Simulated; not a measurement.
**OCS (carbonyl sulfide) at HF/STO-3G**

What is the vertical singlet–triplet gap of OCS (carbonyl sulfide) at HF/STO-3G? 

The calculation is run with an electronic-structure code.

40 further runs of the same task are left out: 4 that didn't finish, 36 set aside as unsound or not needed.

**Experimental background.**

Microwave absorption spectroscopy gives ground-state bond lengths of $116 \pm 2$ pm for O–C and $156 \pm 3$ pm for C–S, quoted from earlier work [4]. These margins are unusually wide for microwave work on so small a molecule.

Laser-induced electron diffraction images the molecule within femtoseconds of ionization. For a cold beam of nearly pure ground-state OCS, a fit of scattering theory to the data gives $115 \pm 3$ pm for O–C and $155 \pm 4$ pm for C–S [4]. Both agree with the microwave values within the uncertainties. Freeing the O–S distance in the fit gives 270 pm, which the source takes as a linear molecule without sign of stretching [4].

Infrared spectroscopy of ices gives band positions for OCS in condensed surroundings. The C–O stretch lies at $2049\ \mathrm{cm^{-1}}$ in solid OCS on compact amorphous solid water at 10 K [2], and near $2040\ \mathrm{cm^{-1}}$ for OCS formed in irradiated CO:H$_2$S ice at 6 and 25 K [3]. In irradiated $^{13}$C$^{18}$O:CS$_2$ ice at 7 K, $^{18}$O$^{13}$CS is clearly identified at $1955\ \mathrm{cm^{-1}}$, whereas the $^{18}$OCS feature at $2009\ \mathrm{cm^{-1}}$ overlaps with C$_3$S$_2$ bands [3]. A band at $860\ \mathrm{cm^{-1}}$, seen when OCS and H atoms are codeposited on the water ice at 10 K, is assigned to the C–S stretch [2]. A harmonic calculation on the free molecule should place the C–O stretch higher, because anharmonicity lowers the fundamental by roughly $30\ \mathrm{cm^{-1}}$ and the ice lowers it further.

Infrared measurements in liquid argon give complexation enthalpies, from which energies for the isolated tetrel-bonded complexes are derived with large computed solvation, thermal and zero-point corrections: $-14.1 \pm 0.9$ kJ/mol with trimethylamine and $-13.6 \pm 1.2$ kJ/mol with dimethyl ether [1]. The difference lies within the uncertainties.

The experimental dipole moment, quoted from earlier work, is 0.715 D, described as pointing from O to S [1].

Sources

[1] "A Combined Experimental/Quantum-Chemical Study of Tetrel, Pnictogen, and Chalcogen Bonds of Linear Triatomic Molecules" (2021, doi:10.3390/molecules26226767)
[2] "Successive H-atom addition to solid OCS on compact amorphous solid water" (2021, arXiv:2109.02296)
[3] "Ice origins of OCS and chemistry of CS2-bearing ice mantles" (2024, arXiv:2410.07736)
[4] "Atomic-resolution imaging of carbonyl sulfide by laser-induced electron diffraction" (2019, arXiv:1905.03541)

This is context; the session makes no direct comparison.

## Step 1: The system as given

OCS: 3 atoms, total charge 0, spin state singlet. As SMILES, `O=C=S`. The coordinates come from a PBE0-D4/def2-TZVP relaxation.

Bond lengths: O1–C2 1.152 Å, C2–S3 1.558 Å. Angles: O1–C2–S3 180.0°.

## Step 2: The energy at HF/STO-3G

File in.yaml:

```yaml
crystal:
  periodic: [false, false, false]
  atoms:
    - {symbol: O, position_ang: [0.921990, 0.684410, 0.582150]}
    - {symbol: C, position_ang: [0.096740, 0.071800, 0.061080]}
    - {symbol: S, position_ang: [-1.018720, -0.756210, -0.643230]}
basis:
  gaussian: {orbitals: STO-3G}
hamiltonian: {xc: hf}
accuracy: high
output: {orbitals: {seedname: orbitals}}
```

Started as:

```
$ dft run in.yaml --threads 1 --pin off --max-ram 3480MiB --events-out events.jsonl --progress --plain --runs-dir runs
```

The log of the run:

```text
Warning: RAYON_NUM_THREADS=1 ignored (pool sized by the plan → 1); use --threads N
Functional definition: HF
  name "HF"
  exchange = exact_x
  correlation = 0
325 factors; integrals over basis functions are off by at most 2.3e-8 eV
mean field evaluation 1: about -13722.2327 eV, gradient 3.4e1 eV
mean field evaluation 2: about -13722.2647 eV, gradient 3.4e1 eV
mean field evaluation 4: about -13725.4841 eV, gradient 1.3e0 eV
mean field evaluation 8: about -13725.4923 eV, gradient 5.8e-2 eV
mean field -13725.49233353 eV, -504.4025397842 hartree, gradient 2.6e-8 eV, S^2 0.000000; 0 other end points of the search recorded, 0 dependent functions left out
reference -13725.49233353 eV, -504.4025397842 hartree; 15, 15 occupied and 4, 4 virtual orbitals, 325 factors
Total energy: -13725.49233353 eV, -504.4025397842 hartree
```

Wall time 0.1 s (1 thread of AMD EPYC 9R45 (Zen 5), shared host).

## Step 3: The triplet at the same level

File molecule.yaml:

```yaml
crystal:
  periodic: [false, false, false]
  atoms:
    - {symbol: O, position_ang: [0.921990, 0.684410, 0.582150]}
    - {symbol: C, position_ang: [0.096740, 0.071800, 0.061080]}
    - {symbol: S, position_ang: [-1.018720, -0.756210, -0.643230]}
basis:
  gaussian: {orbitals: STO-3G}
magnetization: {spin_polarized: true, initial_magnetization: 2}
hamiltonian: {xc: hf}
accuracy: high
output: {orbitals: {seedname: orbitals}}
```

Started as:

```
$ dft run molecule.yaml --threads 1 --pin off --max-ram 3480MiB --events-out events.jsonl --progress --plain --runs-dir runs
```

The log of the run:

```text
Warning: RAYON_NUM_THREADS=1 ignored (pool sized by the plan → 1); use --threads N
[... 4 set-up lines as earlier in the session ...]
325 factors; integrals over basis functions are off by at most 2.3e-8 eV
mean field evaluation 1: about -13719.2896 eV, gradient 1.6e1 eV
mean field evaluation 2: about -13719.3752 eV, gradient 1.6e1 eV
mean field evaluation 4: about -13721.1740 eV, gradient 1.9e0 eV
mean field evaluation 8: about -13721.3057 eV, gradient 8.1e-2 eV
mean field evaluation 16: about -13721.3041 eV, gradient 1.8e-8 eV
mean field evaluation 32: about -13721.4819 eV, gradient 5.1e-1 eV
mean field evaluation 64: about -13721.4882 eV, gradient 1.1e-8 eV
mean field evaluation 96: about -13721.4882 eV, gradient 1.5e-9 eV
mean field evaluation 128: about -13721.4882 eV, gradient 1.5e-9 eV
mean field evaluation 160: about -13721.2146 eV, gradient 5.1e-4 eV
mean field evaluation 192: about -13721.4882 eV, gradient 2.6e-5 eV
mean field evaluation 224: about -13721.3635 eV, gradient 2.4e-1 eV
mean field evaluation 256: about -13721.3491 eV, gradient 2.8e-1 eV
mean field evaluation 288: about -13721.3041 eV, gradient 1.3e-2 eV
mean field evaluation 320: about -13721.2978 eV, gradient 4.0e-1 eV
mean field evaluation 352: about -13721.4882 eV, gradient 5.3e-8 eV
mean field -13721.48824755 eV, -504.2553923386 hartree, gradient 1.4e-9 eV, S^2 2.004151; 11 other end points of the search recorded, 0 dependent functions left out
reference -13721.48824755 eV, -504.2553923386 hartree; 16, 14 occupied and 3, 5 virtual orbitals, 325 factors
Total energy: -13721.48824755 eV, -504.2553923386 hartree
```

Wall time 1.1 s (1 thread of AMD EPYC 9R45 (Zen 5), shared host).

## Step 4: What came out

At HF/STO-3G:

```
                                        quantity          value
                           singlet: total energy  -504.40254 Eh
                            singlet: HOMO energy       -7.54 eV
                            singlet: LUMO energy        7.75 eV
                          singlet: HOMO–LUMO gap       15.29 eV
                           triplet: total energy  -504.25539 Eh
     triplet: HOMO energy (highest over α and β)       -3.62 eV
      triplet: LUMO energy (lowest over α and β)        3.50 eV
                                   triplet: ⟨S²⟩          2.004
vertical energy of the triplet above the singlet       4.004 eV
```

At this shape the triplet lies 4.00 eV (386 kJ/mol) above the singlet. In a minimal basis such a difference can be off by several eV, whatever the method.
